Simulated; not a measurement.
# SiH2 (triplet): trial inputs and their diagnosis at angle H2–Si1–H3 = 180.0°

3 inputs are run for SiH2 (triplet) as typed; the log has to tell whether the result can be used and what must change.

Method: the settings change from run to run; program: unnamed code, Gaussian basis.

10 further runs of the same task are left out: 1 for a mislabelled method, 5 that didn't finish, 4 set aside as unsound or not needed.

### Step 1. The geometry

The geometry derives from a PBE0/def2-TZVP stationary point (not a proven minimum). One angle is set to the value named; bond lengths are kept.

3 atoms, charge 0, spin multiplicity 3.

Atoms are counted from 1 here; the program's logs count them from 0.

Bond lengths: Si1–H2 1.486 Å, Si1–H3 1.486 Å. Angles: H2–Si1–H3 180.0°.

### Step 2. Attempt 1

Contents of in.yaml:

```yaml
crystal:
  periodic: [false, false, false]
  atoms:
    - {symbol: Si, position_ang: [0.000000, 0.000000, 0.000000]}
    - {symbol: H, position_ang: [0.000000, 0.000000, -1.486027]}
    - {symbol: H, position_ang: [0.000000, 0.000000, 1.486027]}
basis:
  gaussian: {orbitals: cc-pVDZ}
magnetization: {spin_polarized: false, initial_magnetization: 3}
correlation: {active_space: {window: {electrons: 12, orbitals: 8}}}
output: {forces: true}
```

Started as:

```
dft run in.yaml --threads 1 --pin off --events-out ev --progress --plain --max-ram 2393MiB
```

What it wrote:

```text
Error: a molecule whose nuclei and cores have a total charge of 16 cannot have a net charge of 0 together with 3 unpaired electrons
```

Run time: 0.03 s. Hardware: 1 thread of Arm Neoverse V1, shared host.

Diagnosis: The run was refused. The number of unpaired electrons doesn't fit the electron count. To mend it, make charge and initial_magnetization agree.

### Step 3. Attempt 2

Contents of in.yaml:

```yaml
crystal:
  periodic: [false, false, false]
  atoms:
    - {symbol: Si, position_ang: [0.000000, 0.000000, 0.000000]}
    - {symbol: H, position_ang: [0.000000, 0.000000, -1.486027]}
    - {symbol: H, position_ang: [0.000000, 0.000000, 1.486027]}
basis:
  gaussian: {orbitals: 6-31G}
magnetization: {spin_polarized: false, initial_magnetization: 2}
correlation: {active_space: {window: {electrons: 2, orbitals: 4}}}
symmetry: c1
output: {forces: true}
```

The command is unchanged.

What it wrote:

```text
Error: YAML parse error: error: line 11 column 1: unknown field `symmetry`, expected one of crystal, accuracy, basis, kpoints, hamiltonian, magnetization, projection, total_charge, correlation, batch, efield, external_charges, scf, relax, neb, saddle, md, ramp, phonons, dielectric, real_time, elastic, magnetic_configurations, gw, evaluate, workflow, output, checkpoint, execution
  --> <input>:11:1
   |
 9 | magnetization: {spin_polarized: false, initial_magnetization: 2}
10 | correlation: {active_space: {window: {electrons: 2, orbitals: 4}}…
11 | symmetry: c1
   | ^ unknown field `symmetry`, expected one of crystal, accuracy, basis, kpoints, hamiltonian, magnetization, projection, total_charge, correlation, batch, efield, external_charges, scf, relax, neb, saddle, md, ramp, phonons, dielectric, real_time, elastic, magnetic_configurations, gw, evaluate, workflow, output, checkpoint, execution
12 | output: {forces: true}
   |
```

It took 0.03 s on 1 thread of Arm Neoverse V1, shared host.

What is wrong: The run was refused. The input holds a key that the program doesn't read here. Fix: remove it or spell it as the reference does.

### Step 4. Attempt 3

Contents of in.yaml:

```yaml
crystal:
  periodic: [false, false, false]
  atoms:
    - {symbol: Si, position_ang: [0.000000, 0.000000, 0.000000]}
    - {symbol: H, position_ang: [0.000000, 0.000000, -1.486027]}
    - {symbol: H, position_ang: [0.000000, 0.000000, 1.486027]}
basis:
  gaussian: {orbitals: aug-cc-pVTZ}
magnetization: {spin_polarized: false, initial_magnetization: 2}
correlation: {method: fci, electrons: all}
```

Launched as before.

What it wrote:

```text
Functional definition: HF
  name "HF"
  cite "Fock, Z. Phys. 61, 126 (1930) doi:10.1007/BF01340294"
  parent pbe
  exchange = exact_x
  correlation = 0
1057 factors; integrals over basis functions are off by at most 2.1e-7 eV
mean field evaluation 1: about -7889.8028 eV, gradient 7.7e0 eV
mean field evaluation 2: about -7889.8037 eV, gradient 7.7e0 eV
mean field evaluation 4: about -7890.3157 eV, gradient 7.2e-1 eV
mean field evaluation 8: about -7890.3197 eV, gradient 5.3e-5 eV
mean field evaluation 16: about -7890.3139 eV, gradient 1.6e-1 eV
mean field -7890.31965127 eV, -289.9638989334 hartree, gradient 8.3e-7 eV, S^2 2.000000; 2 other end points of the search recorded, 0 dependent functions left out
mean field evaluation 32: about -7889.9159 eV, gradient 6.5e0 eV
reference -7890.31965127 eV, -289.9638989334 hartree; 9, 7 occupied and 87, 89 virtual orbitals, 1057 factors
Error: with its determinants' occupation strings, the run needs 17388.26 GiB of memory, and 2.33 GiB are given
refused for memory
```

It took 4.5 s on 1 thread of Arm Neoverse V1, shared host; peak memory 0.37 GiB.

What is wrong: The run was refused for memory. The method is too large for the memory allowed. To mend it, freeze cores, shrink the basis or take a lower level.

### Step 5. Summary

```
attempt                 level          ended                                                            cause    time
      1  CASSCF(12,8)/cc-pVDZ        refused  the number of unpaired electrons doesn't fit the electron count  0.03 s
      2     CASSCF(2,4)/6-31G        refused         the input holds a key that the program doesn't read here  0.03 s
      3       FCI/aug-cc-pVTZ  out of memory                   the method is too large for the memory allowed   4.5 s
```

2 refused, 1 out of memory.
